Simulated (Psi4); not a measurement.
# M06-L/def2-SVP run of C6H6 (fulvene)

Aim: the vertical ionisation energy of C6H6 (fulvene) at M06-L/def2-SVP, from 2 runs. 

Program for the calculation: Psi4 1.11.

2 further runs of the same task are left out: 2 set aside as unsound or not needed.

**Measured values to compare with.**

NIST CCCBDB quotes, for the gas: dipole moment 0.42 D.

The results are compared with them further down.

**1. The structure to begin with**

The species is C6H6 (12 atoms), meant as a singlet with charge 0. SMILES: `C=C1C=CC=C1`. The shape is that of a PBE0-D4/def2-TZVP optimisation.

Bond lengths: C1–C2 1.336 Å, C2–C3 1.465 Å, C3–C4 1.346 Å, C4–C5 1.466 Å, C2–C6 1.465 Å, C5–C6 1.346 Å, C1–H7 1.084 Å, C1–H8 1.084 Å, C3–H9 1.081 Å, C4–H10 1.082 Å, C5–H11 1.082 Å, C6–H12 1.081 Å. Some angles: C1–C2–C3 126.8°, C1–C2–C6 126.8°, C3–C2–C6 106.3°, C2–C3–C4 107.8°, C3–C4–C5 109.0°, C4–C5–C6 109.0°, C2–C6–C5 107.8°, C2–C1–H7 121.3°, C2–C1–H8 121.3°, C2–C3–H9 124.6°.

**2. The energy at M06-L/def2-SVP**

job.py reads:

```python
import psi4

psi4.set_memory('1600 MB')
psi4.set_num_threads(1)
psi4.core.set_output_file('run.log', False)

molecule = psi4.geometry("""
0 1
C
C 1 1.336047
C 2 1.464752 1 126.8287
C 3 1.346037 2 107.78541 1 179.96819
C 4 1.466417 3 109.04265 2 0.0041
C 5 1.345999 4 109.04072 3 -0.00142
H 1 1.084226 2 121.33672 6 -0.00042
H 1 1.08432 7 117.32068 2 -179.98648
H 3 1.080512 4 127.64726 5 -179.99396
H 4 1.081752 3 126.40277 9 0.00257
H 5 1.081772 6 126.40885 2 179.99317
H 6 1.080614 5 127.64034 11 -0.01043
units angstrom
symmetry c1
no_reorient
no_com
""")

psi4.set_options({
    'basis': 'def2-SVP',
    'puream': True,
    'e_convergence': 1e-09,
    'd_convergence': 1e-08,
    'scf_type': 'pk',
    'dft_radial_points': 99,
    'dft_spherical_points': 590,
})

e_tot, wfn = psi4.energy("m06-l", return_wfn=True)
print('E =', round(e_tot, 9))
for k, v in sorted(psi4.core.scalar_variables().items()):
    print(f'{k:45s} {v:18.10f}')
```

Run with:

```sh
$ python job.py
```

run.log:

```text
[...]
  Running in c1 symmetry.
[...]
  Nuclear repulsion =  201.663544855809675
[...]
  Multiplicity = 1
[...]
  Nalpha       = 21
  Nbeta        = 21
[...]
    Number of basis functions: 114
[...]
   @RKS iter   1:  -231.56827647743296    2.58680e-02   7.06657e-03 DIIS/ADIIS
[...]
   @RKS iter  13:  -231.98880844213943   -2.28511e-11   5.98248e-09 DIIS
[...]
    Orbital Energies [Eh]
    ---------------------
    Doubly Occupied:
       1A    -10.079708     2A    -10.072968     3A    -10.058814
       4A    -10.058725     5A    -10.051505     6A    -10.051500
       7A     -0.825519     8A     -0.716798     9A     -0.665154
      10A     -0.591948    11A     -0.503350    12A     -0.491030
      13A     -0.465065    14A     -0.403585    15A     -0.362652
      16A     -0.360241    17A     -0.346115    18A     -0.334877
      19A     -0.313736    20A     -0.243132    21A     -0.200048
[...]
  @RKS Final Energy:  -231.98880844213943
   => Energetics <=
    Nuclear Repulsion Energy =            201.6635448558096755
    One-Electron Energy =                -710.1563965018281124
    Two-Electron Energy =                 311.2242682232638344
    DFT Exchange-Correlation Energy =     -34.7202250193848130
    Empirical Dispersion Energy =           0.0000000000000000
    VV10 Nonlocal Energy =                  0.0000000000000000
    Total Energy =                       -231.9888084421394296
[...]
 Multipole Moments:
 ------------------------------------------------------------------------------------
     Multipole            Electronic (a.u.)      Nuclear  (a.u.)        Total (a.u.)
 ------------------------------------------------------------------------------------
 L = 1.  Multiply by 2.5417464519 to convert [e a0] to [Debye]
 Dipole X            :         -0.0004220            0.0004967            0.0000747
 Dipole Y            :         -0.0000327            0.0000546            0.0000219
 Dipole Z            :          0.9357841           -1.1860569           -0.2502728
 Magnitude           :                                                    0.2502728
[...]
```

The script printed:

```text
E = -231.988808442
CURRENT ENERGY                                   -231.9888084421
CURRENT REFERENCE ENERGY                         -231.9888084421
DD SOLVATION ENERGY                                 0.0000000000
DFT FUNCTIONAL TOTAL ENERGY                      -231.9888084421
DFT TOTAL ENERGY                                 -231.9888084421
DFT VV10 ENERGY                                     0.0000000000
DFT XC ENERGY                                     -34.7202250194
GRID ELECTRONS ALPHA                               20.9999994006
GRID ELECTRONS BETA                                20.9999994006
GRID ELECTRONS TOTAL                               41.9999988011
NUCLEAR REPULSION ENERGY                          201.6635448558
ONE-ELECTRON ENERGY                              -710.1563965018
PCM POLARIZATION ENERGY                             0.0000000000
PE ENERGY                                           0.0000000000
SCF ITERATION ENERGY                             -231.9888084421
SCF ITERATIONS                                     13.0000000000
SCF TOTAL ENERGY                                 -231.9888084421
TWO-ELECTRON ENERGY                               311.2242682233
XC GRID RADIAL POINTS                              99.0000000000
XC GRID SPHERICAL POINTS                          590.0000000000
XC GRID TOTAL POINTS                           653121.0000000000
```

Wall time 77 s (1 thread of Intel Xeon Platinum 8488C (Sapphire Rapids), shared host); peak memory 0.7 GiB.

**3. The doublet cation: energy and gradient at UM06-L/def2-SVP**

job.in reads:

```
memory 1600 MB

molecule geom {
  1 2
  C     -0.818100    -1.597600     0.906600
  C     -0.269900    -0.537800     0.305500
  C      0.652900     0.430400     0.902600
  C      0.964800     1.337500    -0.041700
  C      0.261500     0.997400    -1.282700
  C     -0.471600    -0.113400    -1.081700
  H     -1.493400    -2.259800     0.376500
  H     -0.605400    -1.830200     1.944100
  H      1.002400     0.394600     1.924400
  H      1.624900     2.186300     0.076600
  H      0.333200     1.561600    -2.202900
  H     -1.104400    -0.624200    -1.793300
  symmetry c1
}

set {
  basis def2-SVP
  reference uks
  puream true
  e_convergence 1e-09
  d_convergence 1e-08
  scf_type pk
  dft_radial_points 99
  dft_spherical_points 590
  maxiter 200
}

e_tot, wfn = gradient('m06-l', return_wfn=True)
oeprop(wfn, 'WIBERG_LOWDIN_INDICES', 'MULLIKEN_CHARGES', 'MAYER_INDICES')
print_variables()
```

Run with:

```sh
$ psi4 -i job.in -o job.out -n 1
```

job.out (excerpt; [...] marks lines left out):

```text
[...]
  Running in c1 symmetry.
[...]
  Nuclear repulsion =  201.663546874712381
[...]
  Multiplicity = 2
[...]
  Nalpha       = 21
  Nbeta        = 20
[...]
    Number of basis functions: 114
[...]
   @UKS iter   1:  -231.45601099950025    1.38134e-01   5.19602e-03 DIIS/ADIIS
[...]
   @UKS iter  16:  -231.68178935006705   -3.49587e-12   5.84531e-09 DIIS
[...]
   @S^2 Observed:                7.610067677E-01
[...]
  @UKS Final Energy:  -231.68178935006705
   => Energetics <=
    Nuclear Repulsion Energy =            201.6635468747123809
    One-Electron Energy =                -700.4062757763065292
    Two-Electron Energy =                 301.4879664058360049
    DFT Exchange-Correlation Energy =     -34.4270268543089060
    Empirical Dispersion Energy =           0.0000000000000000
    VV10 Nonlocal Energy =                  0.0000000000000000
    Total Energy =                       -231.6817893500670493
[...]
 Multipole Moments:
[...]
  -Total Gradient:
     Atom            X                  Y                   Z
    ------   -----------------  -----------------  -----------------
       1        0.004879536415     0.009475614042    -0.005417516315
       2       -0.002669863144    -0.005086603537     0.002834829210
       3        0.023338068824     0.042643018804    -0.020833114774
       4        0.003455427204    -0.031108859085     0.070860212055
       5       -0.048778380962    -0.056390565606    -0.021230686592
       6        0.020106434292     0.041105385728    -0.026558203875
       7        0.003486074694     0.003730021629     0.002081748701
       8       -0.000633427446     0.001720479591    -0.005124972672
       9       -0.002757632178    -0.000265160856    -0.006969198619
      10       -0.003588473228    -0.005073549078     0.000274409624
      11       -0.001020746153    -0.003826988139     0.004774664406
      12        0.004185652375     0.003082099242     0.005305051121
[...]
```

Run time: 3.1 min. Hardware: 1 thread of Intel Xeon Platinum 8488C (Sapphire Rapids), shared host; peak memory 0.71 GiB.

**4. Summary of results**

Level: M06-L/def2-SVP.

| quantity | value |
| --- | --- |
| singlet C6H6: total energy | -231.98881 Eh |
| singlet C6H6: dipole moment | 0.64 D |
| singlet C6H6: HOMO energy | -5.44 eV |
| singlet C6H6: LUMO energy | -2.59 eV |
| singlet C6H6: HOMO–LUMO gap | 2.85 eV |
| doublet cation: total energy | -231.68179 Eh |
| doublet cation: HOMO energy (highest over α and β) | -12.46 eV |
| doublet cation: LUMO energy (lowest over α and β) | -11.17 eV |
| doublet cation: ⟨S²⟩ | 0.761 |
| doublet cation: largest force on an atom | 3.986 eV/Å |
| vertical ionisation energy (to the doublet cation) | 8.354 eV |

Removing an electron at fixed nuclei costs 8.35 eV (193 kcal/mol). −ε(HOMO) before ionisation, 5.44 eV, is 2.91 eV below this ionisation energy. At M06-L/def2-SVP: The measured dipole moment is 0.42 D (NIST CCCBDB); the computed value is 0.22 D (51 %) too high.
